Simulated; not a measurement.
**AlHO (singlet): one geometry, many settings at distance Al1–O2 = 3.477 Å**

Aim: run AlHO (singlet) at one geometry under a spread of methods and options, and see what each costs and gives.

Method: the settings change from run to run; program: unnamed code, Gaussian basis.

43 further runs of the same task are left out: 21 for a known fault of the program, 16 that didn't finish, 6 set aside as unsound or not needed.

**1. The system**

The geometry derives from a PBE0/def2-TZVP stationary point (not a proven minimum). One bond is set to the value named and the two fragments are kept rigid.

3 atoms, charge 0, spin multiplicity 1.

Atoms are counted from 1 here; the program's logs count them from 0.

Bond lengths: Al1–H3 1.568 Å.

Geometry (Å):

```
Al    0.00000    0.00000    0.63622
O     0.00000    0.00000   -2.84078
H     0.00000    0.00000    2.20456
```

**2. CCSD(T) on RHF/def2-mTZVP**

Input file in.yaml:

```yaml
crystal:
  periodic: [false, false, false]
  atoms:
    - {symbol: Al, position_ang: [0.000000, 0.000000, 0.636222]}
    - {symbol: O, position_ang: [0.000000, 0.000000, -2.840778]}
    - {symbol: H, position_ang: [0.000000, 0.000000, 2.204557]}
basis:
  gaussian: {orbitals: def2-mTZVP}
magnetization: {spin_polarized: false}
hamiltonian: {pseudopotentials: {relativity: none}}
correlation: {method: ccsd_t, electrons: outside_noble_gas}
scf: {lower_state_search: full}
```

On the command line:

```
$ dft run in.yaml --threads 1 --pin off --events-out ev --progress --plain --max-ram 2393MiB
```

Log, cut to the lines that bear on the results:

```text
Functional definition: HF
  name "HF"
  cite "Fock, Z. Phys. 61, 126 (1930) doi:10.1007/BF01340294"
  parent pbe
[...]
439 factors; integrals over basis functions are off by at most 6.7e-4 eV
[...]
mean field -8629.97914134 eV, -317.1458838343 hartree, gradient 2.2e-6 eV, S^2 0.000000; 7 other end points of the search recorded, 0 dependent functions left out; unrestricted orbitals would lower it
determinant -8629.97914134 eV, -317.1458838343 hartree, with singles and doubles -8636.08872211 eV, -317.3704067865 hartree
determinant -8629.62831283 eV, -317.1329911243 hartree, with singles and doubles -8635.65402911 eV, -317.3544321133 hartree
determinant -8629.97914134 eV, -317.1458838343 hartree, with singles and doubles -8636.17667451 eV, -317.3736389776 hartree
determinant -8629.62831283 eV, -317.1329911243 hartree, with singles and doubles -8635.72937571 eV, -317.3572010497 hartree
[...]
unrestricted determinant -8632.21146462 eV, -317.2279202018 hartree, S^2 1.1253
6 core orbitals not correlated: weight in the atoms' cores, before any rotation towards them, 1.000 or more for the frozen orbitals, at most 0.000 for the correlated occupied ones
reference -8629.97914134 eV, -317.1458838343 hartree; 5, 5 occupied and 38, 38 virtual orbitals, 439 factors
second order -4.82437718 eV of doubles, -0.00000000 eV of singles
cycle   1  -6.19753643 eV  change   -3.3e-6 eV  update   5.9e-6
[...]
cycle   6  -6.19755897 eV  change   -4.2e-6 eV  update   1.6e-6
perturbative correction -0.30926911 eV, -0.0113654302 hartree
Total energy: -8636.48596942 eV, -317.3850053557 hartree
```

It took 6.5 s on 1 thread of Arm Neoverse V1, shared host.

From the report: correlation -6.5068 eV; T1 0.064; largest double amplitude 0.19.

**3. MP2 on UHF/6-31G**

Input file in.yaml:

```yaml
crystal:
  periodic: [false, false, false]
  atoms:
    - {symbol: Al, position_ang: [0.000000, 0.000000, 0.636222]}
    - {symbol: O, position_ang: [0.000000, 0.000000, -2.840778]}
    - {symbol: H, position_ang: [0.000000, 0.000000, 2.204557]}
basis:
  gaussian: {orbitals: 6-31G, point_charges: [{charge: -1.00, position_ang: [4.786, 0.110, -0.582]}]}
magnetization: {spin_polarized: true, initial_magnetization: 0}
correlation: {method: mp2, electrons: outside_noble_gas}
```

The command is unchanged.

Log, cut to the lines that bear on the results:

```text
Functional definition: HF
  name "HF"
  cite "Fock, Z. Phys. 61, 126 (1930) doi:10.1007/BF01340294"
  parent pbe
[...]
245 factors; integrals over basis functions are off by at most 2.3e-4 eV
[...]
mean field -8630.69308249 eV, -317.1721206877 hartree, gradient 2.7e-10 eV, S^2 1.989906; 25 other end points of the search recorded, 0 dependent functions left out
6 core orbitals not correlated: weight in the atoms' cores, before any rotation towards them, 1.000 or more for the frozen orbitals, at most 0.000 for the correlated occupied ones
reference -8630.69308249 eV, -317.1721206877 hartree; 5, 5 occupied and 13, 13 virtual orbitals, 245 factors
second order -1.84156708 eV of doubles, -0.00000000 eV of singles
Total energy: -8632.53464957 eV, -317.2397970295 hartree
```

It took 1.8 s on 1 thread of Arm Neoverse V1, shared host.

From the report: ⟨S²⟩ of the determinant 1.990 (pure singlet: 0.00). The determinant is far from a pure spin state, so its energy mixes those of several spin states (harmless only where they are near-degenerate, as at dissociation).

**4. NEVPT2(16,9)/6-31G**

Input file in.yaml:

```yaml
crystal:
  periodic: [false, false, false]
  atoms:
    - {symbol: Al, position_ang: [0.000000, 0.000000, 0.636222]}
    - {symbol: O, position_ang: [0.000000, 0.000000, -2.840778]}
    - {symbol: H, position_ang: [0.000000, 0.000000, 2.204557]}
basis:
  gaussian: {orbitals: 6-31G, fitting: {mean_field: def2-universal-jkfit}}
correlation: {method: sc_nevpt2, electrons: all, active_space: {window: {electrons: 16, orbitals: 9}}}
```

Same command.

Log, cut to the lines that bear on the results:

```text
Functional definition: HF
  name "HF"
  cite "Fock, Z. Phys. 61, 126 (1930) doi:10.1007/BF01340294"
  parent pbe
[...]
223 factors; integrals over basis functions are off by at most 9.5e-2 eV
[...]
mean field -8628.36231693 eV, -317.0864666333 hartree, gradient 8.3e-7 eV, S^2 0.000000; 8 other end points of the search recorded, 0 dependent functions left out; unrestricted orbitals would lower it
reference -8628.36231693 eV, -317.0864666333 hartree; 11, 11 occupied and 13, 13 virtual orbitals, 223 factors
state -8629.32399416 eV, -317.1218076195 hartree
state -8629.32399416 eV, -317.1218076195 hartree; corrected -8630.82611771 eV, -317.1770096419 hartree
state -8628.66789248 eV, -317.0976963275 hartree
state -8628.66789248 eV, -317.0976963275 hartree; corrected -8630.65767934 eV, -317.1708196458 hartree
state -8629.32399416 eV, -317.1218076195 hartree; corrected -8630.82611771 eV, -317.1770096419 hartree
WARN: 4 active orbitals are nearly empty or full. The corrections depend on them more than the energy does, and are more stable in an active space without them
Total energy: -8630.82611771 eV, -317.1770096419 hartree
```

Wall time 1.4 s (1 thread of Arm Neoverse V1, shared host).

From the report: 41 determinants; active occupations 2.00, 2.00, 2.00, 2.00, 2.00, 2.00, 1.76, 1.76, 0.49. The report marks this result as in doubt.

**5. BCCD(T) on RHF/6-31G**

Input file in.yaml:

```yaml
crystal:
  periodic: [false, false, false]
  atoms:
    - {symbol: Al, position_ang: [0.000000, 0.000000, 0.636222]}
    - {symbol: O, position_ang: [0.000000, 0.000000, -2.840778]}
    - {symbol: H, position_ang: [0.000000, 0.000000, 2.204557]}
basis:
  gaussian: {orbitals: 6-31G}
magnetization: {spin_polarized: false}
correlation: {method: bccd_t, electrons: outside_noble_gas}
scf: {omitted_lower_state_checks: [cluster_reference]}
```

Same command.

Log, cut to the lines that bear on the results:

```text
Functional definition: HF
  name "HF"
  cite "Fock, Z. Phys. 61, 126 (1930) doi:10.1007/BF01340294"
  parent pbe
[...]
245 factors; integrals over basis functions are off by at most 2.3e-4 eV
[...]
mean field -8628.36283604 eV, -317.0864857102 hartree, gradient 1.3e-6 eV, S^2 0.000000; 8 other end points of the search recorded, 0 dependent functions left out; unrestricted orbitals would lower it
6 core orbitals not correlated: weight in the atoms' cores, before any rotation towards them, 1.000 or more for the frozen orbitals, at most 0.000 for the correlated occupied ones
reference -8628.36283604 eV, -317.0864857102 hartree; 5, 5 occupied and 13, 13 virtual orbitals, 245 factors
second order -2.70745010 eV of doubles, -0.00000000 eV of singles
cycle   1  -3.24155545 eV  change   -5.3e-1 eV  update   9.3e-2
[...]
cycle  27  -3.74622198 eV  change    5.5e-6 eV  update   2.4e-6
perturbative correction -0.26301298 eV, -0.0096655487 hartree
WARN: the results are in doubt because among natural orbitals full CI differs from the method by -0.353 eV
Total energy: -8632.37207100 eV, -317.2338223772 hartree
In doubt: among natural orbitals full CI differs from the method by -0.353 eV
Checks for a lower state left out: cluster_reference
```

Run time: 0.48 s. Hardware: 1 thread of Arm Neoverse V1, shared host.

From the report: correlation -4.0092 eV; largest double amplitude 0.20. The program marks this result as in doubt; its last lines say why.

**6. BCCD(T) on RHF/cc-pVDZ**

in.yaml: that of step 5 with these lines changed.

```diff
@@ -7,5 +7,6 @@
 basis:
-  gaussian: {orbitals: 6-31G}
+  gaussian: {orbitals: cc-pVDZ, fitting: {mean_field: def2-universal-jkfit}}
 magnetization: {spin_polarized: false}
+hamiltonian: {pseudopotentials: {relativity: scalar}}
 correlation: {method: bccd_t, electrons: outside_noble_gas}
-scf: {omitted_lower_state_checks: [cluster_reference]}
+output: {forces: true}
```

Same command.

Log, cut to the lines that bear on the results:

```text
Functional definition: HF
  name "HF"
  cite "Fock, Z. Phys. 61, 126 (1930) doi:10.1007/BF01340294"
  parent pbe
[...]
223 factors; integrals over basis functions are off by at most 4.0e-1 eV
[...]
mean field -8641.45005809 eV, -317.5674322494 hartree, gradient 4.5e-7 eV, S^2 0.000000; 7 other end points of the search recorded, 0 dependent functions left out; unrestricted orbitals would lower it
determinant -8641.45005809 eV, -317.5674322494 hartree, with singles and doubles -8647.51437391 eV, -317.7902917455 hartree
determinant -8641.14876638 eV, -317.5563599835 hartree, with singles and doubles -8647.28646199 eV, -317.7819161368 hartree
determinant -8641.45005809 eV, -317.5674322494 hartree, with singles and doubles -8647.64702905 eV, -317.7951667318 hartree
determinant -8641.14876638 eV, -317.5563599835 hartree, with singles and doubles -8647.40272392 eV, -317.7861886839 hartree
unrestricted determinant -8643.73007444 eV, -317.6512213051 hartree, S^2 1.2108
6 core orbitals not correlated: weight in the atoms' cores, before any rotation towards them, 1.000 or more for the frozen orbitals, at most 0.000 for the correlated occupied ones
reference -8641.45005809 eV, -317.5674322494 hartree; 5, 5 occupied and 26, 26 virtual orbitals, 223 factors
second order -4.75365661 eV of doubles, -0.00000000 eV of singles
cycle   1  -6.19003373 eV  change    6.9e-3 eV  update   1.3e-2
[...]
cycle  28  -6.17769390 eV  change    1.2e-7 eV  update   1.3e-7
perturbative correction -0.24261396 eV, -0.0089158987 hartree
[...]
Total energy: -8647.87036595 eV, -317.8033742115 hartree
Relativity: scalar
Atom 0 at     0.000000     0.000000     0.636222 Å, force     0.000000     0.000000    -1.477949 eV/Å
Atom 1 at     0.000000     0.000000    -2.840778 Å, force    -0.000000     0.000000     0.504468 eV/Å
Atom 2 at     0.000000     0.000000     2.204557 Å, force    -0.000000    -0.000000     0.973481 eV/Å
Dipole moment:    -0.000000     0.000000     0.313787 e Å
```

Wall time 2.1 s (1 thread of Arm Neoverse V1, shared host).

From the report: correlation -6.4203 eV; largest double amplitude 0.22.

**7. CISD/6-31G**

Input file in.yaml:

```yaml
crystal:
  periodic: [false, false, false]
  atoms:
    - {symbol: Al, position_ang: [0.000000, 0.000000, 0.636222]}
    - {symbol: O, position_ang: [0.000000, 0.000000, -2.840778]}
    - {symbol: H, position_ang: [0.000000, 0.000000, 2.204557]}
basis:
  gaussian: {orbitals: 6-31G}
correlation: {active_space: {ras: {orbitals: [5, 0, 13], electrons: 10, max_holes: 2, max_particles: 2}, fixed_orbitals: true}}
scf: {lower_state_search: off}
output: {forces: true}
```

Same command.

Log, cut to the lines that bear on the results:

```text
Functional definition: HF
  name "HF"
  cite "Fock, Z. Phys. 61, 126 (1930) doi:10.1007/BF01340294"
  parent pbe
[...]
245 factors; integrals over basis functions are off by at most 2.3e-4 eV
[...]
mean field -8628.36283604 eV, -317.0864857102 hartree, gradient 1.3e-6 eV, S^2 0.000000; 0 other end points of the search recorded, 0 dependent functions left out
reference -8628.36283604 eV, -317.0864857102 hartree; 11, 11 occupied and 13, 13 virtual orbitals, 245 factors
state -8631.80050575 eV, -317.2128177420 hartree
[...]
Total energy: -8631.80050575 eV, -317.2128177420 hartree
Atom 0 at     0.000000     0.000000     0.636222 Å, force     0.000000     0.000000    -2.110925 eV/Å
Atom 1 at     0.000000     0.000000    -2.840778 Å, force    -0.000000    -0.000000     0.599245 eV/Å
Atom 2 at     0.000000     0.000000     2.204557 Å, force    -0.000000     0.000000     1.511681 eV/Å
Dipole moment:    -0.000000     0.000000     0.508789 e Å
Checks for a lower state left out: starts, cluster_reference, orbital_swaps, neighbouring_geometries, increment
```

Wall time 0.66 s (1 thread of Arm Neoverse V1, shared host).

From the report: 1,764 determinants.

**8. MP2 on RHF/6-31G***

Input file in.yaml:

```yaml
crystal:
  periodic: [false, false, false]
  atoms:
    - {symbol: Al, position_ang: [0.000000, 0.000000, 0.636222]}
    - {symbol: O, position_ang: [0.000000, 0.000000, -2.840778]}
    - {symbol: H, position_ang: [0.000000, 0.000000, 2.204557]}
basis:
  gaussian: {orbitals: "6-31G*"}
magnetization: {spin_polarized: false}
hamiltonian: {pseudopotentials: {relativity: scalar}}
correlation: {method: mp2, electrons: outside_noble_gas}
scf: {lower_state_search: off}
output: {forces: true}
```

Same command.

Log, cut to the lines that bear on the results:

```text
Functional definition: HF
  name "HF"
  cite "Fock, Z. Phys. 61, 126 (1930) doi:10.1007/BF01340294"
  parent pbe
[...]
322 factors; integrals over basis functions are off by at most 6.4e-4 eV
[...]
mean field -8640.82996886 eV, -317.5446443906 hartree, gradient 2.1e-6 eV, S^2 0.000000; 0 other end points of the search recorded, 0 dependent functions left out; unrestricted orbitals would lower it
6 core orbitals not correlated: weight in the atoms' cores, before any rotation towards them, 1.000 or more for the frozen orbitals, at most 0.000 for the correlated occupied ones
reference -8640.82996886 eV, -317.5446443906 hartree; 5, 5 occupied and 25, 25 virtual orbitals, 322 factors
second order -4.35055180 eV of doubles, -0.00000000 eV of singles
[...]
Total energy: -8645.18052066 eV, -317.7045242204 hartree
Relativity: scalar
Atom 0 at     0.000000     0.000000     0.636222 Å, force    -0.000000    -0.000000    -1.612397 eV/Å
Atom 1 at     0.000000     0.000000    -2.840778 Å, force     0.000000     0.000000     0.623552 eV/Å
Atom 2 at     0.000000     0.000000     2.204557 Å, force    -0.000000     0.000000     0.988846 eV/Å
Dipole moment:     0.000000     0.000000     0.519578 e Å
Checks for a lower state left out: starts, cluster_reference, orbital_swaps, neighbouring_geometries, increment
```

It took 0.27 s on 1 thread of Arm Neoverse V1, shared host.

**9. BCCD(T) on RHF/6-31G**

Input file in.yaml:

```yaml
crystal:
  periodic: [false, false, false]
  atoms:
    - {symbol: Al, position_ang: [0.000000, 0.000000, 0.636222]}
    - {symbol: O, position_ang: [0.000000, 0.000000, -2.840778]}
    - {symbol: H, position_ang: [0.000000, 0.000000, 2.204557]}
basis:
  gaussian: {orbitals: 6-31G, point_charges: [{charge: -1.00, position_ang: [4.391, -0.675, -0.332]}]}
magnetization: {spin_polarized: false}
correlation: {method: bccd_t, electrons: valence}
```

Launched as before.

Log, cut to the lines that bear on the results:

```text
Functional definition: HF
  name "HF"
  cite "Fock, Z. Phys. 61, 126 (1930) doi:10.1007/BF01340294"
  parent pbe
[...]
245 factors; integrals over basis functions are off by at most 2.3e-4 eV
[...]
mean field -8628.55387439 eV, -317.0935062398 hartree, gradient 1.0e-6 eV, S^2 0.000000; 12 other end points of the search recorded, 0 dependent functions left out; unrestricted orbitals would lower it
[...]
determinant -8628.55387439 eV, -317.0935062398 hartree, with singles and doubles -8632.23507412 eV, -317.2287878350 hartree
determinant -8628.22429589 eV, -317.0813944535 hartree, with singles and doubles -8631.83938401 eV, -317.2142464915 hartree
determinant -8628.16783289 eV, -317.0793194763 hartree, with singles and doubles -8631.78702986 eV, -317.2123225121 hartree
determinant -8628.55387439 eV, -317.0935062398 hartree, with singles and doubles -8632.46429386 eV, -317.2372115049 hartree
determinant -8628.22429589 eV, -317.0813944535 hartree, with singles and doubles -8632.02194805 eV, -317.2209555963 hartree
determinant -8628.16783289 eV, -317.0793194763 hartree, with no singles and doubles
[...]
unrestricted determinant -8630.75152819 eV, -317.1742685275 hartree, S^2 1.9901
6 core orbitals not correlated: weight in the atoms' cores, before any rotation towards them, 1.000 or more for the frozen orbitals, at most 0.000 for the correlated occupied ones
reference -8628.55387439 eV, -317.0935062398 hartree; 5, 5 occupied and 13, 13 virtual orbitals, 245 factors
second order -2.71917285 eV of doubles, -0.00000000 eV of singles
cycle   1  -3.98904319 eV  change   -7.9e-2 eV  update   1.5e-1
[...]
cycle  46  -3.74824950 eV  change   -1.2e-5 eV  update   3.8e-6
perturbative correction -0.27028826 eV, -0.0099329105 hartree
WARN: the results are in doubt because among natural orbitals full CI differs from the method by -0.332 eV
Total energy: -8632.57241215 eV, -317.2411847790 hartree
In doubt: among natural orbitals full CI differs from the method by -0.332 eV
```

Wall time 3.3 s (1 thread of Arm Neoverse V1, shared host).

From the report: correlation -4.0185 eV; largest double amplitude 0.15. Mind the lines of doubt at the end of the log.

**10. NEVPT2(4,7)/def2-SVP**

Input file in.yaml:

```yaml
crystal:
  periodic: [false, false, false]
  atoms:
    - {symbol: Al, position_ang: [0.000000, 0.000000, 0.636222]}
    - {symbol: O, position_ang: [0.000000, 0.000000, -2.840778]}
    - {symbol: H, position_ang: [0.000000, 0.000000, 2.204557]}
basis:
  gaussian: {orbitals: def2-SVP}
correlation: {method: sc_nevpt2, electrons: valence, active_space: {window: {electrons: 4, orbitals: 7}}}
```

The command is unchanged.

Log, cut to the lines that bear on the results:

```text
Functional definition: HF
  name "HF"
  cite "Fock, Z. Phys. 61, 126 (1930) doi:10.1007/BF01340294"
  parent pbe
[...]
339 factors; integrals over basis functions are off by at most 1.1e-3 eV
[...]
mean field -8625.20200315 eV, -316.9703272439 hartree, gradient 5.3e-6 eV, S^2 0.000000; 7 other end points of the search recorded, 0 dependent functions left out; unrestricted orbitals would lower it
reference -8625.20200315 eV, -316.9703272439 hartree; 11, 11 occupied and 26, 26 virtual orbitals, 339 factors
state -8626.81618826 eV, -317.0296474525 hartree
state -8626.81618826 eV, -317.0296474525 hartree; corrected -8630.22073844 eV, -317.1547623638 hartree
state -8626.58206056 eV, -317.0210434182 hartree
state -8626.58206056 eV, -317.0210434182 hartree; corrected -8630.19735178 eV, -317.1539029200 hartree
state -8626.81618826 eV, -317.0296474525 hartree; corrected -8630.22073844 eV, -317.1547623638 hartree
[...]
Total energy: -8630.22073844 eV, -317.1547623638 hartree
```

Wall time 6.5 s (1 thread of Arm Neoverse V1, shared host).

From the report: 441 determinants; active occupations 1.96, 1.88, 0.05, 0.05, 0.04, 0.01, 0.01.

**11. All runs side by side**

Where basis and cores are those of an earlier FCI/6-31G run (-8633.0183 eV), and the state is the same kind, the miss against it is given. † marks a result that the program doubts.

| level | correlated | functions | energy (eV) | from FCI (meV) | time |
| --- | --- | --- | --- | --- | --- |
| CCSD(T) on RHF/def2-mTZVP | outside noble gas | 49 | -8636.4860 |  | 6.5 s |
| MP2 on UHF/6-31G (beside a point charge) | outside noble gas | 24 | -8632.5346 |  | 1.8 s |
| NEVPT2(16,9)/6-31G † | all | 24 | -8630.8261 |  | 1.4 s |
| BCCD(T) on RHF/6-31G † | outside noble gas | 24 | -8632.3721 | 646.2 | 0.48 s |
| BCCD(T) on RHF/cc-pVDZ (relativity set) | outside noble gas | 37 | -8647.8704 |  | 2.1 s |
| CISD/6-31G | outside noble gas | 24 | -8631.8005 | 1217.8 | 0.66 s |
| MP2 on RHF/6-31G* (relativity set) | outside noble gas | 36 | -8645.1805 |  | 0.27 s |
| BCCD(T) on RHF/6-31G (beside a point charge) † | valence | 24 | -8632.5724 |  | 3.3 s |
| NEVPT2(4,7)/def2-SVP | valence | 37 | -8630.2207 |  | 6.5 s |

**12. Results**

| quantity | value |
| --- | --- |
| runs | 9 |
| quickest | MP2 on RHF/6-31G* (relativity set), 0.27 s |
| slowest | CCSD(T) on RHF/def2-mTZVP, 6.5 s |

In words: Total energies in different bases, with other cores or another treatment of relativity can't be set against each other. CCSD(T) on RHF/def2-mTZVP took 24 times as long as MP2 on RHF/6-31G* (relativity set); the jobs differ in more than the method. Among the correlated runs with a miss given, it spans +646 to +1218 meV.
